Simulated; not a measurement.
According to r²SCAN+D4 (plane waves, PAW), MoS$_{2}$ in the hexagonal phase (P6_3/mmc; Mo on 2c, S on 4f) relaxes to a = 3.174 Å, c = 12.487 Å. Mo has 6 nearest neighbours from 2.40 Å (trigonal prismatic); S has 3 nearest neighbours from 2.40 Å (trigonal pyramidal). Its formation energy from the elements is -1.00 eV/atom, with no fitted shifts.

The Kohn–Sham gap is 1.06 eV (indirect). The valence maximum lies at Γ and the conduction minimum on the K–Γ line, 47 % of the way from K (6 equivalent valleys). HSE06 on the same cell gives 1.47 eV. Gap from r²SCAN+D4 with spin–orbit coupling: 1.05 eV. The electron mass is 0.58, 0.58, 0.83 mₑ (principal values). The hole mass is 0.71, 0.71, 0.86 mₑ (principal values).

The bulk modulus is 36.0 GPa. Bader charges are Mo +1.31, S -0.66 e.

Measured, for comparison: gap (eV) 1.23 [bulk 2H; room temperature; as given in Carlos M. O. Bastos, Rafael Besse, Juarez L. F. Da Silva et al., Physical Review Materials (2019), arXiv:1903.08112] against 1.06 (1.05 with spin–orbit coupling); HSE06 1.47; a (Å) 3.160 [room temperature; 300 K; as given in arXiv:1605.07067] against 3.174; c (Å) 12.294 [room temperature; 300 K; as given in arXiv:1605.07067] against 12.487. The calculation is for a static lattice.

Symmetry was held in the r²SCAN+D4 relaxation. No spin polarisation was allowed. The references are the lowest solids computed at this level, not always the standard phases. Scalar-relativistic: spin–orbit coupling is off unless named, which matters more the heavier the elements.

Potentials: the later of the program's two PAW sets.
